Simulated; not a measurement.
Problem. Cu (fcc (Cu type), space group No. 225) is relaxed with PBE in a plane-wave PAW code. What lattice parameters of the conventional cell result?

Solution. a = 3.628 Å.

Measured, for comparison: a (Å) 3.595 [static lattice; 0 K; as given in Gábor I. Csonka, John P. Perdew, Adrienn Ruzsinszky et al., Physical Review B (2009), arXiv:0903.4037] against 3.628. The calculation is for a static lattice.

Space group Fm-3m (fcc (Cu type)). Symmetry was held in the PBE relaxation. The run is not spin-polarised.

Potentials: the earlier of the program's two PAW sets.
